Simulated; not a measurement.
# BeMg− (doublet): wB97X-V, wB97M-V over a scan of the distance Be1–Mg2, aug-cc-pVDZ

Aim: run BeMg− (doublet) with these functionals over a scan of the distance Be1–Mg2, and hold them against the top wave-function level at the same points.

Method: aug-cc-pVDZ, all electrons in the functionals; program: unnamed code, Gaussian basis.

Plan: wB97X-V, wB97M-V, at 2.212 Å; 2.422 Å; 2.713 Å; 2.912 Å; 3.235 Å; 3.745 Å; 4.443 Å; 4.990 Å; 6.009 Å; 7.173 Å; 9.317 Å (not every functional at every point).

22 further runs of the same task are left out: 2 for a known fault of the program, 19 that didn't finish, 1 set aside as unsound or not needed.

## 1. What is computed

The geometry derives from a PBE0/def2-TZVPD stationary point (not a proven minimum). One bond is set to the value named and the two fragments are kept rigid.

2 atoms, charge -1, spin multiplicity 2.

Atoms are counted from 1 here; the program's logs count them from 0.

No contacts short enough for the rule that draws bonds.

No dispersion term is added; wB97X-V, wB97M-V hold VV10 nonlocal correlation.

The geometry shown and the zero of energy belong to the point 2.713 Å. The yardstick, FCI, and other wave-function levels (R restricted, U unrestricted, valence and pair active spaces) come from earlier runs.

## 2. wB97X-V, 2.212 Å

The input, in.yaml:

```yaml
crystal:
  periodic: [false, false, false]
  atoms:
    - {symbol: Be, position_ang: [0.000000, 0.000000, 0.000000]}
    - {symbol: Mg, position_ang: [0.000000, 0.000000, 2.212000]}
basis:
  gaussian: {orbitals: aug-cc-pVDZ}
total_charge: -1
magnetization: {spin_polarized: true, initial_magnetization: 1}
hamiltonian: {xc: {name: wB97X-V}}
```

The run is started by

```
> dft run in.yaml --threads 1 --pin off --events-out ev --progress --plain --max-ram 2393MiB
```

The log of the run:

```text
Functional definition: wB97X-V
  name "wB97X-V"
  cite "Mardirossian & Head-Gordon, Phys. Chem. Chem. Phys. 16, 9904 (2014) doi:10.1039/C3CP54374A"
  cite "Becke, J. Chem. Phys. 107, 8554 (1997) doi:10.1063/1.475007"
  cite "Vydrov & Van Voorhis, J. Chem. Phys. 133, 244103 (2010) doi:10.1063/1.3521275"
  parameter omega = 0.3/bohr
  parameter cx = 0.167
  parameter cx1 = 0.603
  parameter cx2 = 1.194
  parameter css0 = 0.556
  parameter css1 = -0.257
  parameter cos0 = 1.219
  parameter cos1 = -1.850
  parameter b = 6.0
  parameter c = 0.01
  exchange = spin_sum(e_x_unif_sr(omega)*poly(b97_u_x, 1 - cx, cx1, cx2)) + cx*exact_x_sr(omega) + exact_x_lr(omega)
  correlation = spin_sum(e_c_pw_same_spin*poly(b97_u_same, css0, css1))
      + integral(e_c_pw_opposite_spin*poly(b97_u_opposite, cos0, cos1)) + vv10(b, c)
490 factors; their error is unknown
216 factors; integrals over basis functions are off by at most 8.6e-5 eV
mean field evaluation 1: about -5838.8416 eV, gradient 7.5e0 eV
mean field evaluation 2: about -5840.9459 eV, gradient 6.3e0 eV
mean field evaluation 4: about -5841.6455 eV, gradient 7.5e-1 eV
mean field evaluation 8: about -5841.7128 eV, gradient 9.2e-2 eV
mean field evaluation 16: about -5841.7385 eV, gradient 1.5e-1 eV
mean field evaluation 32: about -5838.8416 eV, gradient 7.5e0 eV
mean field evaluation 64: about -5841.5419 eV, gradient 1.7e0 eV
mean field -5841.74590039 eV, -214.6802021618 hartree, gradient 1.2e-5 eV, S^2 1.018717; 8 other end points of the search recorded, 0 dependent functions left out
reference -5841.74590205 eV, -214.6802022228 hartree; 9, 8 occupied and 41, 42 virtual orbitals, 490 factors
Total energy: -5841.74590205 eV, -214.6802022228 hartree
```

Run time: 40 s. Hardware: 1 thread of Arm Neoverse V1, shared host.

From the report: ⟨S²⟩ of the determinant 1.019 (pure doublet: 0.75).

## 3. wB97X-V, 2.422 Å

in.yaml, as its differences from that of step 2:

```diff
@@ -4,3 +4,3 @@
     - {symbol: Be, position_ang: [0.000000, 0.000000, 0.000000]}
-    - {symbol: Mg, position_ang: [0.000000, 0.000000, 2.212000]}
+    - {symbol: Mg, position_ang: [0.000000, 0.000000, 2.422000]}
 basis:
```

Same command.

The log of the run, cut to the lines that bear on the results:

```text
Functional definition: wB97X-V
  name "wB97X-V"
  cite "Mardirossian & Head-Gordon, Phys. Chem. Chem. Phys. 16, 9904 (2014) doi:10.1039/C3CP54374A"
  cite "Becke, J. Chem. Phys. 107, 8554 (1997) doi:10.1063/1.475007"
  cite "Vydrov & Van Voorhis, J. Chem. Phys. 133, 244103 (2010) doi:10.1063/1.3521275"
[...]
      + integral(e_c_pw_opposite_spin*poly(b97_u_opposite, cos0, cos1)) + vv10(b, c)
490 factors; their error is unknown
216 factors; integrals over basis functions are off by at most 9.0e-5 eV
[...]
mean field -5842.04852864 eV, -214.6913235449 hartree, gradient 9.9e-6 eV, S^2 0.882354; 8 other end points of the search recorded, 0 dependent functions left out
reference -5842.04853017 eV, -214.6913236009 hartree; 9, 8 occupied and 41, 42 virtual orbitals, 490 factors
Total energy: -5842.04853017 eV, -214.6913236009 hartree
```

Run time: 40 s. Hardware: 1 thread of Arm Neoverse V1, shared host.

From the report: ⟨S²⟩ of the determinant 0.882 (pure doublet: 0.75).

## 4. wB97X-V, 2.713 Å

in.yaml, as its differences from that of step 3:

```diff
@@ -4,3 +4,3 @@
     - {symbol: Be, position_ang: [0.000000, 0.000000, 0.000000]}
-    - {symbol: Mg, position_ang: [0.000000, 0.000000, 2.422000]}
+    - {symbol: Mg, position_ang: [0.000000, 0.000000, 2.713100]}
 basis:
```

The command is unchanged.

The log of the run, cut to the lines that bear on the results:

```text
Functional definition: wB97X-V
  name "wB97X-V"
  cite "Mardirossian & Head-Gordon, Phys. Chem. Chem. Phys. 16, 9904 (2014) doi:10.1039/C3CP54374A"
  cite "Becke, J. Chem. Phys. 107, 8554 (1997) doi:10.1063/1.475007"
  cite "Vydrov & Van Voorhis, J. Chem. Phys. 133, 244103 (2010) doi:10.1063/1.3521275"
[...]
      + integral(e_c_pw_opposite_spin*poly(b97_u_opposite, cos0, cos1)) + vv10(b, c)
490 factors; their error is unknown
216 factors; integrals over basis functions are off by at most 9.3e-5 eV
[...]
mean field -5842.24633520 eV, -214.6985928019 hartree, gradient 6.2e-6 eV, S^2 0.774633; 10 other end points of the search recorded, 0 dependent functions left out
reference -5842.24633722 eV, -214.6985928759 hartree; 9, 8 occupied and 41, 42 virtual orbitals, 490 factors
Total energy: -5842.24633722 eV, -214.6985928759 hartree
```

Wall time 61 s (1 thread of Arm Neoverse V1, shared host).

From the report: ⟨S²⟩ of the determinant 0.775 (pure doublet: 0.75).

## 5. wB97X-V, 2.912 Å

in.yaml, as its differences from that of step 4:

```diff
@@ -4,3 +4,3 @@
     - {symbol: Be, position_ang: [0.000000, 0.000000, 0.000000]}
-    - {symbol: Mg, position_ang: [0.000000, 0.000000, 2.713100]}
+    - {symbol: Mg, position_ang: [0.000000, 0.000000, 2.912000]}
 basis:
```

The command is unchanged.

The log of the run, cut to the lines that bear on the results:

```text
Functional definition: wB97X-V
  name "wB97X-V"
  cite "Mardirossian & Head-Gordon, Phys. Chem. Chem. Phys. 16, 9904 (2014) doi:10.1039/C3CP54374A"
  cite "Becke, J. Chem. Phys. 107, 8554 (1997) doi:10.1063/1.475007"
  cite "Vydrov & Van Voorhis, J. Chem. Phys. 133, 244103 (2010) doi:10.1063/1.3521275"
[...]
      + integral(e_c_pw_opposite_spin*poly(b97_u_opposite, cos0, cos1)) + vv10(b, c)
490 factors; their error is unknown
216 factors; integrals over basis functions are off by at most 9.4e-5 eV
[...]
mean field -5842.29867031 eV, -214.7005160818 hartree, gradient 5.5e-6 eV, S^2 0.771523; 2 other end points of the search recorded, 0 dependent functions left out
reference -5842.29867230 eV, -214.7005161547 hartree; 9, 8 occupied and 41, 42 virtual orbitals, 490 factors
Total energy: -5842.29867230 eV, -214.7005161547 hartree
```

It took 22 s on 1 thread of Arm Neoverse V1, shared host.

From the report: ⟨S²⟩ of the determinant 0.772 (pure doublet: 0.75).

From 2.713 Å: -0.052 eV.

## 6. wB97X-V, 3.235 Å

in.yaml, as its differences from that of step 5:

```diff
@@ -4,3 +4,3 @@
     - {symbol: Be, position_ang: [0.000000, 0.000000, 0.000000]}
-    - {symbol: Mg, position_ang: [0.000000, 0.000000, 2.912000]}
+    - {symbol: Mg, position_ang: [0.000000, 0.000000, 3.235000]}
 basis:
```

Same command.

The log of the run, cut to the lines that bear on the results:

```text
Functional definition: wB97X-V
  name "wB97X-V"
  cite "Mardirossian & Head-Gordon, Phys. Chem. Chem. Phys. 16, 9904 (2014) doi:10.1039/C3CP54374A"
  cite "Becke, J. Chem. Phys. 107, 8554 (1997) doi:10.1063/1.475007"
  cite "Vydrov & Van Voorhis, J. Chem. Phys. 133, 244103 (2010) doi:10.1063/1.3521275"
[...]
      + integral(e_c_pw_opposite_spin*poly(b97_u_opposite, cos0, cos1)) + vv10(b, c)
490 factors; their error is unknown
216 factors; integrals over basis functions are off by at most 9.5e-5 eV
[...]
mean field -5842.28035465 eV, -214.6998429937 hartree, gradient 4.0e-6 eV, S^2 0.773094; 3 other end points of the search recorded, 0 dependent functions left out
reference -5842.28035662 eV, -214.6998430658 hartree; 9, 8 occupied and 41, 42 virtual orbitals, 490 factors
Total energy: -5842.28035662 eV, -214.6998430658 hartree
```

Run time: 19 s. Hardware: 1 thread of Arm Neoverse V1, shared host.

From the report: ⟨S²⟩ of the determinant 0.773 (pure doublet: 0.75).

From 2.713 Å: -0.034 eV.

## 7. wB97X-V, 3.745 Å

in.yaml, as its differences from that of step 6:

```diff
@@ -4,3 +4,3 @@
     - {symbol: Be, position_ang: [0.000000, 0.000000, 0.000000]}
-    - {symbol: Mg, position_ang: [0.000000, 0.000000, 3.235000]}
+    - {symbol: Mg, position_ang: [0.000000, 0.000000, 3.745000]}
 basis:
```

The command is unchanged.

The log of the run, cut to the lines that bear on the results:

```text
Functional definition: wB97X-V
  name "wB97X-V"
  cite "Mardirossian & Head-Gordon, Phys. Chem. Chem. Phys. 16, 9904 (2014) doi:10.1039/C3CP54374A"
  cite "Becke, J. Chem. Phys. 107, 8554 (1997) doi:10.1063/1.475007"
  cite "Vydrov & Van Voorhis, J. Chem. Phys. 133, 244103 (2010) doi:10.1063/1.3521275"
[...]
      + integral(e_c_pw_opposite_spin*poly(b97_u_opposite, cos0, cos1)) + vv10(b, c)
490 factors; their error is unknown
216 factors; integrals over basis functions are off by at most 9.6e-5 eV
[...]
mean field -5842.16358480 eV, -214.6955517808 hartree, gradient 7.6e-6 eV, S^2 0.772830; 3 other end points of the search recorded, 0 dependent functions left out
reference -5842.16358706 eV, -214.6955518637 hartree; 9, 8 occupied and 41, 42 virtual orbitals, 490 factors
Total energy: -5842.16358706 eV, -214.6955518637 hartree
```

Wall time 19 s (1 thread of Arm Neoverse V1, shared host).

From the report: ⟨S²⟩ of the determinant 0.773 (pure doublet: 0.75).

From 2.713 Å: +0.083 eV.

## 8. wB97X-V, 4.443 Å

in.yaml, as its differences from that of step 7:

```diff
@@ -4,3 +4,3 @@
     - {symbol: Be, position_ang: [0.000000, 0.000000, 0.000000]}
-    - {symbol: Mg, position_ang: [0.000000, 0.000000, 3.745000]}
+    - {symbol: Mg, position_ang: [0.000000, 0.000000, 4.443000]}
 basis:
```

The command is unchanged.

The log of the run, cut to the lines that bear on the results:

```text
Functional definition: wB97X-V
  name "wB97X-V"
  cite "Mardirossian & Head-Gordon, Phys. Chem. Chem. Phys. 16, 9904 (2014) doi:10.1039/C3CP54374A"
  cite "Becke, J. Chem. Phys. 107, 8554 (1997) doi:10.1063/1.475007"
  cite "Vydrov & Van Voorhis, J. Chem. Phys. 133, 244103 (2010) doi:10.1063/1.3521275"
[...]
      + integral(e_c_pw_opposite_spin*poly(b97_u_opposite, cos0, cos1)) + vv10(b, c)
490 factors; their error is unknown
216 factors; integrals over basis functions are off by at most 9.7e-5 eV
[...]
mean field -5842.00103647 eV, -214.6895782398 hartree, gradient 6.8e-6 eV, S^2 0.768648; 3 other end points of the search recorded, 0 dependent functions left out
reference -5842.00103940 eV, -214.6895783476 hartree; 9, 8 occupied and 41, 42 virtual orbitals, 490 factors
Total energy: -5842.00103940 eV, -214.6895783476 hartree
```

Run time: 21 s. Hardware: 1 thread of Arm Neoverse V1, shared host.

From the report: ⟨S²⟩ of the determinant 0.769 (pure doublet: 0.75).

From 2.713 Å: +0.245 eV.

## 9. wB97X-V, 4.990 Å

in.yaml, as its differences from that of step 8:

```diff
@@ -4,3 +4,3 @@
     - {symbol: Be, position_ang: [0.000000, 0.000000, 0.000000]}
-    - {symbol: Mg, position_ang: [0.000000, 0.000000, 4.443000]}
+    - {symbol: Mg, position_ang: [0.000000, 0.000000, 4.990000]}
 basis:
```

Same command.

The log of the run, cut to the lines that bear on the results:

```text
Functional definition: wB97X-V
  name "wB97X-V"
  cite "Mardirossian & Head-Gordon, Phys. Chem. Chem. Phys. 16, 9904 (2014) doi:10.1039/C3CP54374A"
  cite "Becke, J. Chem. Phys. 107, 8554 (1997) doi:10.1063/1.475007"
  cite "Vydrov & Van Voorhis, J. Chem. Phys. 133, 244103 (2010) doi:10.1063/1.3521275"
[...]
      + integral(e_c_pw_opposite_spin*poly(b97_u_opposite, cos0, cos1)) + vv10(b, c)
490 factors; their error is unknown
216 factors; integrals over basis functions are off by at most 9.7e-5 eV
[...]
mean field -5841.90636306 eV, -214.6860990559 hartree, gradient 9.1e-6 eV, S^2 0.764663; 3 other end points of the search recorded, 0 dependent functions left out
reference -5841.90636606 eV, -214.6860991663 hartree; 9, 8 occupied and 41, 42 virtual orbitals, 490 factors
Total energy: -5841.90636606 eV, -214.6860991663 hartree
```

It took 23 s on 1 thread of Arm Neoverse V1, shared host.

From the report: ⟨S²⟩ of the determinant 0.765 (pure doublet: 0.75).

From 2.713 Å: +0.340 eV.

## 10. wB97X-V, 6.009 Å

in.yaml, as its differences from that of step 9:

```diff
@@ -4,3 +4,3 @@
     - {symbol: Be, position_ang: [0.000000, 0.000000, 0.000000]}
-    - {symbol: Mg, position_ang: [0.000000, 0.000000, 4.990000]}
+    - {symbol: Mg, position_ang: [0.000000, 0.000000, 6.009000]}
 basis:
```

Launched as before.

The log of the run, cut to the lines that bear on the results:

```text
Functional definition: wB97X-V
  name "wB97X-V"
  cite "Mardirossian & Head-Gordon, Phys. Chem. Chem. Phys. 16, 9904 (2014) doi:10.1039/C3CP54374A"
  cite "Becke, J. Chem. Phys. 107, 8554 (1997) doi:10.1063/1.475007"
  cite "Vydrov & Van Voorhis, J. Chem. Phys. 133, 244103 (2010) doi:10.1063/1.3521275"
[...]
      + integral(e_c_pw_opposite_spin*poly(b97_u_opposite, cos0, cos1)) + vv10(b, c)
490 factors; their error is unknown
216 factors; integrals over basis functions are off by at most 9.8e-5 eV
[...]
mean field -5841.80097311 eV, -214.6822260468 hartree, gradient 9.7e-6 eV, S^2 0.759233; 3 other end points of the search recorded, 0 dependent functions left out
reference -5841.80097623 eV, -214.6822261616 hartree; 9, 8 occupied and 41, 42 virtual orbitals, 490 factors
Total energy: -5841.80097623 eV, -214.6822261616 hartree
```

Run time: 26 s. Hardware: 1 thread of Arm Neoverse V1, shared host.

From the report: ⟨S²⟩ of the determinant 0.759 (pure doublet: 0.75).

From 2.713 Å: +0.445 eV.

## 11. wB97X-V, 7.173 Å

in.yaml, as its differences from that of step 10:

```diff
@@ -4,3 +4,3 @@
     - {symbol: Be, position_ang: [0.000000, 0.000000, 0.000000]}
-    - {symbol: Mg, position_ang: [0.000000, 0.000000, 6.009000]}
+    - {symbol: Mg, position_ang: [0.000000, 0.000000, 7.173000]}
 basis:
```

Same command.

The log of the run, cut to the lines that bear on the results:

```text
Functional definition: wB97X-V
  name "wB97X-V"
  cite "Mardirossian & Head-Gordon, Phys. Chem. Chem. Phys. 16, 9904 (2014) doi:10.1039/C3CP54374A"
  cite "Becke, J. Chem. Phys. 107, 8554 (1997) doi:10.1063/1.475007"
  cite "Vydrov & Van Voorhis, J. Chem. Phys. 133, 244103 (2010) doi:10.1063/1.3521275"
[...]
      + integral(e_c_pw_opposite_spin*poly(b97_u_opposite, cos0, cos1)) + vv10(b, c)
490 factors; their error is unknown
216 factors; integrals over basis functions are off by at most 1.0e-4 eV
[...]
mean field -5841.75020114 eV, -214.6803602114 hartree, gradient 5.1e-6 eV, S^2 0.756053; 3 other end points of the search recorded, 0 dependent functions left out
reference -5841.75020444 eV, -214.6803603326 hartree; 9, 8 occupied and 41, 42 virtual orbitals, 490 factors
Total energy: -5841.75020444 eV, -214.6803603326 hartree
```

Wall time 32 s (1 thread of Arm Neoverse V1, shared host).

From the report: ⟨S²⟩ of the determinant 0.756 (pure doublet: 0.75).

From 2.713 Å: +0.496 eV.

## 12. wB97X-V, 9.317 Å

in.yaml, as its differences from that of step 11:

```diff
@@ -4,3 +4,3 @@
     - {symbol: Be, position_ang: [0.000000, 0.000000, 0.000000]}
-    - {symbol: Mg, position_ang: [0.000000, 0.000000, 7.173000]}
+    - {symbol: Mg, position_ang: [0.000000, 0.000000, 9.317000]}
 basis:
```

Same command.

The log of the run, cut to the lines that bear on the results:

```text
Functional definition: wB97X-V
  name "wB97X-V"
  cite "Mardirossian & Head-Gordon, Phys. Chem. Chem. Phys. 16, 9904 (2014) doi:10.1039/C3CP54374A"
  cite "Becke, J. Chem. Phys. 107, 8554 (1997) doi:10.1063/1.475007"
  cite "Vydrov & Van Voorhis, J. Chem. Phys. 133, 244103 (2010) doi:10.1063/1.3521275"
[...]
      + integral(e_c_pw_opposite_spin*poly(b97_u_opposite, cos0, cos1)) + vv10(b, c)
490 factors; their error is unknown
216 factors; integrals over basis functions are off by at most 1.1e-4 eV
[...]
mean field -5841.72277359 eV, -214.6793522674 hartree, gradient 6.1e-6 eV, S^2 0.753167; 3 other end points of the search recorded, 0 dependent functions left out
reference -5841.72277728 eV, -214.6793524031 hartree; 9, 8 occupied and 41, 42 virtual orbitals, 490 factors
Total energy: -5841.72277728 eV, -214.6793524031 hartree
```

Run time: 30 s. Hardware: 1 thread of Arm Neoverse V1, shared host.

From the report: ⟨S²⟩ of the determinant 0.753 (pure doublet: 0.75).

From 2.713 Å: +0.524 eV.

## 13. wB97M-V, 2.212 Å

The input, in.yaml:

```yaml
crystal:
  periodic: [false, false, false]
  atoms:
    - {symbol: Be, position_ang: [0.000000, 0.000000, 0.000000]}
    - {symbol: Mg, position_ang: [0.000000, 0.000000, 2.212000]}
basis:
  gaussian: {orbitals: aug-cc-pVDZ}
total_charge: -1
magnetization: {spin_polarized: true, initial_magnetization: 1}
hamiltonian: {xc: {name: wB97M-V}}
output: {orbitals: {seedname: orbitals}}
```

Same command.

The log of the run, cut to the lines that bear on the results:

```text
Functional definition: wB97M-V
  name "wB97M-V"
  cite "Mardirossian & Head-Gordon, J. Chem. Phys. 144, 214110 (2016) doi:10.1063/1.4952647"
  cite "Becke, J. Chem. Phys. 107, 8554 (1997) doi:10.1063/1.475007"
  cite "Vydrov & Van Voorhis, J. Chem. Phys. 133, 244103 (2010) doi:10.1063/1.3521275"
  # Of w^i u^j: cxij and so on, Table III.
[...]
  gx(w, u) = 1 - cx + cx01*u + cx10*w
  gss(w, u) = css00 + css04*u^4 + css10*w + css20*w^2 + css43*w^4*u^3
  gos(w, u) = cos00 + cos10*w + (cos20 + cos21*u)*w^2 + (cos60 + cos61*u)*w^6
[...]
      + integral(e_c_pw_mod_opposite_spin*gos(b97_w_opposite, b97_u_opposite)) + vv10(b, c)
490 factors; their error is unknown
216 factors; integrals over basis functions are off by at most 8.6e-5 eV
[...]
mean field -5842.40918379 eV, -214.7045773773 hartree, gradient 9.2e-6 eV, S^2 0.760658; 8 other end points of the search recorded, 0 dependent functions left out
reference -5842.40915056 eV, -214.7045761561 hartree; 9, 8 occupied and 41, 42 virtual orbitals, 490 factors
Total energy: -5842.40915056 eV, -214.7045761561 hartree
```

Run time: 32 s. Hardware: 1 thread of Arm Neoverse V1, shared host.

From the report: ⟨S²⟩ of the determinant 0.761 (pure doublet: 0.75).

## 14. wB97M-V, 2.422 Å

in.yaml, as its differences from that of step 13:

```diff
@@ -4,3 +4,3 @@
     - {symbol: Be, position_ang: [0.000000, 0.000000, 0.000000]}
-    - {symbol: Mg, position_ang: [0.000000, 0.000000, 2.212000]}
+    - {symbol: Mg, position_ang: [0.000000, 0.000000, 2.422000]}
 basis:
```

Launched as before.

The log of the run, cut to the lines that bear on the results:

```text
Functional definition: wB97M-V
  name "wB97M-V"
  cite "Mardirossian & Head-Gordon, J. Chem. Phys. 144, 214110 (2016) doi:10.1063/1.4952647"
  cite "Becke, J. Chem. Phys. 107, 8554 (1997) doi:10.1063/1.475007"
  cite "Vydrov & Van Voorhis, J. Chem. Phys. 133, 244103 (2010) doi:10.1063/1.3521275"
  # Of w^i u^j: cxij and so on, Table III.
[...]
  gx(w, u) = 1 - cx + cx01*u + cx10*w
  gss(w, u) = css00 + css04*u^4 + css10*w + css20*w^2 + css43*w^4*u^3
  gos(w, u) = cos00 + cos10*w + (cos20 + cos21*u)*w^2 + (cos60 + cos61*u)*w^6
[...]
      + integral(e_c_pw_mod_opposite_spin*gos(b97_w_opposite, b97_u_opposite)) + vv10(b, c)
490 factors; their error is unknown
216 factors; integrals over basis functions are off by at most 9.0e-5 eV
[...]
mean field -5842.73848684 eV, -214.7166790410 hartree, gradient 4.5e-7 eV, S^2 0.753987; 8 other end points of the search recorded, 0 dependent functions left out
reference -5842.73845821 eV, -214.7166779889 hartree; 9, 8 occupied and 41, 42 virtual orbitals, 490 factors
Total energy: -5842.73845821 eV, -214.7166779889 hartree
```

Wall time 41 s (1 thread of Arm Neoverse V1, shared host).

From the report: ⟨S²⟩ of the determinant 0.754 (pure doublet: 0.75).

## 15. wB97M-V, 2.713 Å

The input, in.yaml:

```yaml
crystal:
  periodic: [false, false, false]
  atoms:
    - {symbol: Be, position_ang: [0.000000, 0.000000, 0.000000]}
    - {symbol: Mg, position_ang: [0.000000, 0.000000, 2.713100]}
basis:
  gaussian: {orbitals: aug-cc-pVDZ}
total_charge: -1
magnetization: {spin_polarized: true, initial_magnetization: 1}
hamiltonian: {xc: {name: wB97M-V}}
output: {forces: true, orbitals: {seedname: orbitals}}
```

Launched as before.

The log of the run, cut to the lines that bear on the results:

```text
Functional definition: wB97M-V
  name "wB97M-V"
  cite "Mardirossian & Head-Gordon, J. Chem. Phys. 144, 214110 (2016) doi:10.1063/1.4952647"
  cite "Becke, J. Chem. Phys. 107, 8554 (1997) doi:10.1063/1.475007"
  cite "Vydrov & Van Voorhis, J. Chem. Phys. 133, 244103 (2010) doi:10.1063/1.3521275"
  # Of w^i u^j: cxij and so on, Table III.
[...]
  gx(w, u) = 1 - cx + cx01*u + cx10*w
  gss(w, u) = css00 + css04*u^4 + css10*w + css20*w^2 + css43*w^4*u^3
  gos(w, u) = cos00 + cos10*w + (cos20 + cos21*u)*w^2 + (cos60 + cos61*u)*w^6
[...]
      + integral(e_c_pw_mod_opposite_spin*gos(b97_w_opposite, b97_u_opposite)) + vv10(b, c)
473 factors; integrals over basis functions are off by at most 6.2e-4 eV
216 factors; integrals over basis functions are off by at most 9.3e-5 eV
[...]
mean field -5842.91233556 eV, -214.7230678638 hartree, gradient 4.5e-6 eV, S^2 0.751446; 8 other end points of the search recorded, 0 dependent functions left out
[...]
reference -5842.91231064 eV, -214.7230669480 hartree; 9, 8 occupied and 41, 42 virtual orbitals, 473 factors
Total energy: -5842.91231064 eV, -214.7230669480 hartree
Atom 0 at     0.000000     0.000000     0.000000 Å, force    -0.000000     0.000000    -0.270121 eV/Å
Atom 1 at     0.000000     0.000000     2.713100 Å, force     0.000000    -0.000000     0.270121 eV/Å
Dipole moment:     0.000000    -0.000000     0.738107 e Å
```

It took 65 s on 1 thread of Arm Neoverse V1, shared host.

From the report: ⟨S²⟩ of the determinant 0.751 (pure doublet: 0.75).

[end of part 1 of 2]
